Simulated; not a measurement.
# LiS+ (singlet): one geometry, many settings

What do other methods and options give for LiS+ (singlet) at this geometry, and how long do they take?

Method: the settings change from run to run; program: unnamed code, Gaussian basis.

18 further runs of the same task are left out: 6 for a known fault of the program, 3 that didn't finish, 9 set aside as unsound or not needed. Runs told in other sessions of the task aren't counted.

## 1. The system

The geometry is a PBE0/def2-TZVP stationary point (not a proven minimum) of the parent state, kept for this charge and spin.

2 atoms, charge 1, spin multiplicity 1.

Atoms are counted from 1 here; the program's logs count them from 0.

Bond lengths: S1–Li2 2.449 Å.

Coordinates:

```xyz
2

S     0.0000    0.0000    0.0000
Li    0.0000    0.0000    2.4489
```

## 2. CISD/cc-pVDZ

The input, in.yaml:

```yaml
crystal:
  periodic: [false, false, false]
  atoms:
    - {symbol: S, position_ang: [0.000000, 0.000000, 0.000000]}
    - {symbol: Li, position_ang: [0.000000, 0.000000, 2.448900]}
basis:
  gaussian: {orbitals: cc-pVDZ, fitting: {mean_field: def2-universal-jkfit}, point_charges: [{charge: -1.00, position_ang: [3.015, 0.596, -0.312]}]}
total_charge: 1
correlation: {active_space: {ras: {orbitals: [3, 0, 23], electrons: 6, max_holes: 2, max_particles: 2}, fixed_orbitals: true}}
```

Command:

```sh
dft run in.yaml --threads 1 --pin off --events-out ev --progress --plain --max-ram 2393MiB
```

Output:

```text
Functional definition: HF
  name "HF"
  cite "Fock, Z. Phys. 61, 126 (1930) doi:10.1007/BF01340294"
  parent pbe
  exchange = exact_x
  correlation = 0
179 factors; integrals over basis functions are off by at most 2.2e-1 eV
mean field evaluation 1: about -11015.6156 eV, gradient 1.1e1 eV
mean field evaluation 2: about -11016.0271 eV, gradient 2.1e0 eV
mean field evaluation 4: about -11016.0384 eV, gradient 8.8e-2 eV
mean field evaluation 8: about -11015.9667 eV, gradient 2.5e0 eV
mean field evaluation 16: about -11015.2686 eV, gradient 5.1e-2 eV
mean field -11016.03893728 eV, -404.8319640055 hartree, gradient 3.0e-6 eV, S^2 0.000000; 5 other end points of the search recorded, 0 dependent functions left out
reference -11016.03893728 eV, -404.8319640055 hartree; 9, 9 occupied and 23, 23 virtual orbitals, 179 factors
state -11019.31651180 eV, -404.9524126477 hartree
Total energy: -11019.31651180 eV, -404.9524126477 hartree
```

It took 0.36 s on 1 thread of Arm Neoverse V1, shared host.

From the report: 6,418 determinants.

## 3. CISD/pcseg-2

The input, in.yaml:

```yaml
crystal:
  periodic: [false, false, false]
  atoms:
    - {symbol: S, position_ang: [0.000000, 0.000000, 0.000000]}
    - {symbol: Li, position_ang: [0.000000, 0.000000, 2.448900]}
basis:
  gaussian: {orbitals: pcseg-2}
total_charge: 1
correlation: {active_space: {ras: {orbitals: [3, 0, 40], electrons: 6, max_holes: 2, max_particles: 2}, fixed_orbitals: true}}
```

The command is unchanged.

Output:

```text
Functional definition: HF
  name "HF"
  cite "Fock, Z. Phys. 61, 126 (1930) doi:10.1007/BF01340294"
  parent pbe
  exchange = exact_x
  correlation = 0
379 factors; integrals over basis functions are off by at most 1.4e-3 eV
mean field evaluation 1: about -11011.4177 eV, gradient 1.4e1 eV
mean field evaluation 2: about -11011.4250 eV, gradient 1.4e1 eV
mean field evaluation 4: about -11011.8917 eV, gradient 3.9e-1 eV
mean field evaluation 8: about -11011.8923 eV, gradient 2.5e-3 eV
mean field evaluation 16: about -11011.8923 eV, gradient 9.2e-3 eV
mean field evaluation 32: about -11011.8876 eV, gradient 7.9e-1 eV
mean field -11011.89230828 eV, -404.6795782004 hartree, gradient 5.6e-6 eV, S^2 0.000000; 4 other end points of the search recorded, 0 dependent functions left out
reference -11011.89230828 eV, -404.6795782004 hartree; 9, 9 occupied and 40, 40 virtual orbitals, 379 factors
state -11015.99443605 eV, -404.8303286155 hartree
Total energy: -11015.99443605 eV, -404.8303286155 hartree
```

Wall time 1.1 s (1 thread of Arm Neoverse V1, shared host).

From the report: 5,279 determinants.

## 4. CASSCF(2,2)/def2-SVPD

The input, in.yaml:

```yaml
crystal:
  periodic: [false, false, false]
  atoms:
    - {symbol: S, position_ang: [0.000000, 0.000000, 0.000000]}
    - {symbol: Li, position_ang: [0.000000, 0.000000, 2.448900]}
basis:
  gaussian: {orbitals: def2-SVPD}
total_charge: 1
correlation: {active_space: {window: {electrons: 2, orbitals: 2}, states: [{multiplicity: 1, weights: [1, 1]}]}}
```

Launched as before.

Output:

```text
Functional definition: HF
  name "HF"
  cite "Fock, Z. Phys. 61, 126 (1930) doi:10.1007/BF01340294"
  parent pbe
  exchange = exact_x
  correlation = 0
650 factors; integrals over basis functions are off by at most 1.3e-7 eV
mean field evaluation 1: about -11007.8961 eV, gradient 1.2e1 eV
mean field evaluation 2: about -11007.8967 eV, gradient 1.2e1 eV
mean field evaluation 4: about -11008.3201 eV, gradient 3.2e-1 eV
mean field evaluation 8: about -11008.3204 eV, gradient 1.6e-4 eV
mean field evaluation 16: about -11008.3204 eV, gradient 2.9e-6 eV
mean field -11008.32044389 eV, -404.5483146054 hartree, gradient 1.8e-6 eV, S^2 0.000000; 4 other end points of the search recorded, 0 dependent functions left out
reference -11008.32044389 eV, -404.5483146054 hartree; 9, 9 occupied and 30, 30 virtual orbitals, 650 factors
state -11009.03011609 eV, -404.5743945778 hartree
state -11009.03011609 eV, -404.5743945778 hartree
Total energy: -11009.03011609 eV, -404.5743945778 hartree
```

It took 0.48 s on 1 thread of Arm Neoverse V1, shared host.

From the report: 4 determinants; active occupations (of the averaged states) 1.00, 1.00.

## 5. CISD/cc-pVDZ

The input, in.yaml:

```yaml
crystal:
  periodic: [false, false, false]
  atoms:
    - {symbol: S, position_ang: [0.000000, 0.000000, 0.000000]}
    - {symbol: Li, position_ang: [0.000000, 0.000000, 2.448900]}
basis:
  gaussian: {orbitals: cc-pVDZ}
total_charge: 1
correlation: {active_space: {ras: {orbitals: [9, 0, 23], electrons: 18, max_holes: 2, max_particles: 2}, fixed_orbitals: true}}
accuracy: high
scf: {lower_state_search: off}
```

Launched as before.

Output:

```text
Functional definition: HF
  name "HF"
  cite "Fock, Z. Phys. 61, 126 (1930) doi:10.1007/BF01340294"
  parent pbe
  exchange = exact_x
  correlation = 0
these checks for a lower state are left out or cut short: stability, starts, cluster_reference, orbital_swaps, neighbouring_geometries, increment
604 factors; integrals over basis functions are off by at most 3.6e-9 eV
mean field evaluation 1: about -11011.3873 eV, gradient 1.1e1 eV
mean field evaluation 2: about -11011.3921 eV, gradient 1.1e1 eV
mean field evaluation 4: about -11011.7941 eV, gradient 2.9e-1 eV
mean field evaluation 8: about -11011.7937 eV, gradient 3.0e-3 eV
mean field -11011.79373214 eV, -404.6759555944 hartree, gradient 4.6e-8 eV, S^2 0.000000; 0 other end points of the search recorded, 0 dependent functions left out
reference -11011.79373214 eV, -404.6759555944 hartree; 9, 9 occupied and 23, 23 virtual orbitals, 604 factors
state -11015.27211374 eV, -404.8037837603 hartree
Total energy: -11015.27211374 eV, -404.8037837603 hartree
Checks for a lower state left out: stability, starts, cluster_reference, orbital_swaps, neighbouring_geometries, increment
```

It took 1.7 s on 1 thread of Arm Neoverse V1, shared host.

From the report: 16,774 determinants.

## 6. CCSDT(Q)/def2-TZVP

The input, in.yaml:

```yaml
crystal:
  periodic: [false, false, false]
  atoms:
    - {symbol: S, position_ang: [0.000000, 0.000000, 0.000000]}
    - {symbol: Li, position_ang: [0.000000, 0.000000, 2.448900]}
basis:
  gaussian: {orbitals: def2-TZVP}
total_charge: 1
magnetization: {spin_polarized: false}
hamiltonian: {xc: {name: r2SCAN}}
correlation: {method: ccsdt_q, electrons: outside_noble_gas}
accuracy: high
```

The command is unchanged.

Output, shortened:

```text
Functional definition: r2SCAN
  name "r2SCAN"
  cite "Furness, Kaplan, Ning, Perdew & Sun, J. Phys. Chem. Lett. 11, 8208 (2020) doi:10.1021/acs.jpclett.0c02405"
  cite "Furness, Kaplan, Ning, Perdew & Sun, J. Phys. Chem. Lett. 11, 9248 (2020) doi:10.1021/acs.jpclett.0c03077"
  parent r2scan
[...]
706 factors; integrals over basis functions are off by at most 4.1e-9 eV
[...]
mean field -11029.22121780 eV, -405.3164038796 hartree, gradient 2.0e-8 eV, S^2 0.000000; 2 other end points of the search recorded, 0 dependent functions left out; unrestricted orbitals would lower it
unrestricted determinant -11013.75662763 eV, -404.7480906732 hartree, S^2 1.0308
6 core orbitals not correlated: weight in the atoms' cores, before any rotation towards them, 1.000 or more for the frozen orbitals, at most 0.000 for the correlated occupied ones
reference -11011.75415378 eV, -404.6745011163 hartree; 3, 3 occupied and 42, 42 virtual orbitals, 706 factors
second order -3.63003956 eV of doubles, -0.06197676 eV of singles
cycle   1  -4.22391231 eV  change   -5.3e-1 eV  update   6.9e-2
[...]
cycle  38  -5.03968446 eV  change  -2.9e-10 eV  update  5.2e-10
perturbative correction -0.03447292 eV, -0.0012668563 hartree
WARN: these amplitudes may be one of several solutions (largest doubles amplitude 0.90, level shift 0.00 eV)
Total energy: -11016.82831115 eV, -404.8609729604 hartree
```

It took 17 s on 1 thread of Arm Neoverse V1, shared host.

From the report: correlation -5.0742 eV; T1 0.012; largest double amplitude 0.90. The orbitals are Kohn-Sham ones, so correlation energy and T1 don't compare with those on Hartree-Fock orbitals. The report flags that the cluster equations may have other roots.

## 7. All runs side by side

 † marks a result that the program doubts.

```
                                         level         correlated  functions  energy (eV)    time
          CISD/cc-pVDZ (beside a point charge)  outside noble gas         32  -11019.3165  0.36 s
                                  CISD/pcseg-2  outside noble gas         49  -11015.9944   1.1 s
CASSCF(2,2)/def2-SVPD (mean of several states)                            39  -11009.0301  0.48 s
                                  CISD/cc-pVDZ                all         32  -11015.2721   1.7 s
     CCSDT(Q)/def2-TZVP (on r2SCAN orbitals) †  outside noble gas         51  -11016.8283    17 s
```

## 8. What came out

| quantity | value |
| --- | --- |
| runs | 5 |
| quickest | CISD/cc-pVDZ (beside a point charge), 0.36 s |
| slowest | CCSDT(Q)/def2-TZVP (on r2SCAN orbitals) †, 17 s |

What this shows: Total energies in different bases, with other cores or another treatment of relativity can't be set against each other. CCSDT(Q)/def2-TZVP (on r2SCAN orbitals) † took 47 times as long as CISD/cc-pVDZ (beside a point charge); the jobs differ in more than the method.
